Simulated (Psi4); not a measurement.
# M06-2X/6-311+G(d,p) run of CHCl3 (chloroform)

Aim: the vertical singlet–triplet gap of CHCl3 (chloroform) at M06-2X/6-311+G**, from 2 runs. 

The calculation is run with Psi4 1.11.

1 further run of the same task is left out (set aside as unsound or not needed).

**Measured values to compare with.**

From NIST CCCBDB, for the gas: dipole moment 1.01 D.

How close the calculation comes is told below.

### 1 Starting point

The species is CHCl3 (5 atoms), meant as a singlet with charge 0. As SMILES, `ClC(Cl)Cl`. The coordinates come from a PBE0-D4/def2-TZVP relaxation.

Bond lengths: Cl1–C2 1.759 Å, C2–Cl3 1.759 Å, C2–Cl4 1.759 Å, C2–H5 1.085 Å. Angles: Cl1–C2–Cl3 111.2°, Cl1–C2–Cl4 111.2°, Cl3–C2–Cl4 111.1°, Cl1–C2–H5 107.7°, Cl3–C2–H5 107.7°, Cl4–C2–H5 107.7°.

### 2 Energy and gradient at M06-2X/6-311+G(d,p)

File chcl3.xyz:

```xyz
5
CHCl3
Cl    -0.671480     0.393200     1.545220
C      0.050100     0.086910    -0.029470
Cl     1.233860    -1.211460     0.056410
Cl    -1.182490    -0.256800    -1.236530
H      0.570000     0.988150    -0.335650
```

File calc.py:

```python
import psi4

psi4.set_memory('2200 MB')
psi4.set_num_threads(1)
psi4.set_output_file('psi4.out', False)

with open('chcl3.xyz') as f:
    atoms = ''.join(f.readlines()[2:])
molecule = psi4.geometry('0 1\n' + atoms + 'symmetry c1')

psi4.set_options({
    'puream': True,
    'e_convergence': 1e-09,
    'd_convergence': 1e-08,
    'scf_type': 'pk',
    'dft_radial_points': 99,
    'dft_spherical_points': 590,
})

result, w = psi4.gradient('m06-2x/6-311+G**', return_wfn=True)
print('gradient / Eh bohr^-1')
print(result.np.round(6))
print(f'energy = {w.energy():.10f} Eh')
```

Launch:

```
$ python calc.py
```

psi4.out:

```text
[...]
  Running in c1 symmetry.
[...]
  Nuclear repulsion =  264.654464523761646
[...]
  Multiplicity = 1
[...]
  Nalpha       = 29
  Nbeta        = 29
[...]
    Number of basis functions: 118
[...]
   @RKS iter   1: -1419.24794184476741    5.79540e-02   2.39695e-03 DIIS/ADIIS
[...]
   @RKS iter  10: -1419.27480139049544   -9.77707e-12   3.11766e-09 DIIS
[...]
    Orbital Energies [Eh]
    ---------------------
    Doubly Occupied:
       1A   -102.702721     2A   -102.702717     3A   -102.702709
       4A    -10.732685     5A     -9.845669     6A     -9.845662
       7A     -9.845639     8A     -7.571050     9A     -7.571044
      10A     -7.571037    11A     -7.563617    12A     -7.563610
      13A     -7.563604    14A     -7.563535    15A     -7.563529
      16A     -7.563523    17A     -1.064409    18A     -0.949498
      19A     -0.949482    20A     -0.745652    21A     -0.593037
      22A     -0.552182    23A     -0.552176    24A     -0.429381
      25A     -0.429376    26A     -0.398839    27A     -0.398832
      28A     -0.394165    29A     -0.380232
[...]
  @RKS Final Energy: -1419.27480139049544
   => Energetics <=
    Nuclear Repulsion Energy =            264.6544645237616464
    One-Electron Energy =               -2484.5750962429292485
    Two-Electron Energy =                 843.5241279301943678
    DFT Exchange-Correlation Energy =     -42.8782976015222701
    Empirical Dispersion Energy =           0.0000000000000000
    VV10 Nonlocal Energy =                  0.0000000000000000
    Total Energy =                      -1419.2748013904952131
[...]
 Multipole Moments:
 ------------------------------------------------------------------------------------
     Multipole            Electronic (a.u.)      Nuclear  (a.u.)        Total (a.u.)
 ------------------------------------------------------------------------------------
 L = 1.  Multiply by 2.5417464519 to convert [e a0] to [Debye]
 Dipole X            :         -0.5568248            0.7874166            0.2305918
 Dipole Y            :         -0.9651223            1.3650882            0.3999658
 Dipole Z            :          0.3279718           -0.4636501           -0.1356784
 Magnitude           :                                                    0.4812004
[...]
  -Total Gradient:
     Atom            X                  Y                   Z
    ------   -----------------  -----------------  -----------------
       1        0.002141985647    -0.001209436682    -0.004885330619
       2       -0.002585517414    -0.004430747040     0.001539223865
       3       -0.003859992223     0.003852911036    -0.000192089114
       4        0.003733993296     0.000853365766     0.003858002063
       5        0.000525806952     0.000902509392    -0.000314214342
[...]
```

The script printed:

```text
gradient / Eh bohr^-1
[[ 0.002142 -0.001209 -0.004885]
 [-0.002586 -0.004431  0.001539]
 [-0.00386   0.003853 -0.000192]
 [ 0.003734  0.000853  0.003858]
 [ 0.000526  0.000903 -0.000314]]
energy = -1419.2748013905 Eh
```

Run time: 62 s. Hardware: 1 thread of Intel Xeon Platinum 8259CL at 2.50GHz (Skylake/Cascade Lake), shared host; peak memory 0.69 GiB.

### 3 The triplet

File chcl3.dat:

```
memory 2200 mb

molecule {
  0 3
  Cl    -0.671480     0.393200     1.545220
  C      0.050100     0.086910    -0.029470
  Cl     1.233860    -1.211460     0.056410
  Cl    -1.182490    -0.256800    -1.236530
  H      0.570000     0.988150    -0.335650
  units angstrom
  symmetry c1
  no_reorient
  no_com
}

set basis 6-311+G**
set reference uks
set puream true
set e_convergence 1e-09
set d_convergence 1e-08
set scf_type pk
set dft_radial_points 99
set dft_spherical_points 590
set maxiter 100

E, wfn = gradient('m06-2x', return_wfn=True)
print_variables()
```

Launch:

```
$ psi4 -i chcl3.dat -o chcl3.out -n 1
```

chcl3.out, cut to the lines that bear on the results:

```text
[...]
  Running in c1 symmetry.
[...]
  Nuclear repulsion =  264.654464523761646
[...]
  Multiplicity = 3
[...]
  Nalpha       = 30
  Nbeta        = 28
[...]
    Number of basis functions: 118
[...]
   @UKS iter   1: -1418.98788968629742    3.18006e-01   2.72018e-03 ADIIS/DIIS
[...]
   @UKS iter  18: -1419.03061143355785    2.56705e-10   9.76999e-09 DIIS
[...]
   @S^2 Observed:                2.008803564E+00
[...]
  @UKS Final Energy: -1419.03061143355785
   => Energetics <=
    Nuclear Repulsion Energy =            264.6544645237616464
    One-Electron Energy =               -2483.5888844743203663
    Two-Electron Energy =                 842.7716774238014068
    DFT Exchange-Correlation Energy =     -42.8678689068008865
    Empirical Dispersion Energy =           0.0000000000000000
    VV10 Nonlocal Energy =                  0.0000000000000000
    Total Energy =                      -1419.0306114335578513
[...]
 Multipole Moments:
 ------------------------------------------------------------------------------------
     Multipole            Electronic (a.u.)      Nuclear  (a.u.)        Total (a.u.)
 ------------------------------------------------------------------------------------
 L = 1.  Multiply by 2.5417464519 to convert [e a0] to [Debye]
 Dipole X            :         18.4669369          -18.2760516            0.1908853
 Dipole Y            :         32.0159834          -31.6839230            0.3320604
 Dipole Z            :        -10.8724183           10.7605352           -0.1118831
 Magnitude           :                                                    0.3990227
[...]
  -Total Gradient:
     Atom            X                  Y                   Z
    ------   -----------------  -----------------  -----------------
       1        0.025264365286    -0.013938839298    -0.057507292650
       2       -0.020954649998    -0.035891329469     0.012516366447
       3       -0.045154655047     0.045289088701    -0.002307922952
       4        0.044015130130     0.010088362875     0.045399409285
       5       -0.003217725871    -0.005586858045     0.001890129079
[...]
```

Run time: 1.8 min. Hardware: 1 thread of Intel Xeon Platinum 8259CL at 2.50GHz (Skylake/Cascade Lake), shared host; peak memory 0.69 GiB.

### 4 Outcome

Level: M06-2X/6-311+G**.

```
                                        quantity           value
                           singlet: total energy  -1419.27480 Eh
                          singlet: dipole moment          1.22 D
                            singlet: HOMO energy       -10.35 eV
                            singlet: LUMO energy        -0.11 eV
                          singlet: HOMO–LUMO gap        10.23 eV
               singlet: largest force on an atom      0.281 eV/Å
                           triplet: total energy  -1419.03061 Eh
                          triplet: dipole moment          1.01 D
     triplet: HOMO energy (highest over α and β)        -3.95 eV
                                   triplet: ⟨S²⟩           2.009
               triplet: largest force on an atom      3.309 eV/Å
vertical energy of the triplet above the singlet        6.645 eV
```

What this shows: At this shape the triplet lies 6.64 eV (641 kJ/mol) above the singlet. The largest force (singlet) is 0.28 eV/Å: the shape isn't a stationary point for this species at this level. At M06-2X/6-311+G**: The measured dipole moment is 1.01 D (NIST CCCBDB); the computed value is 0.21 D (21 %) too high.
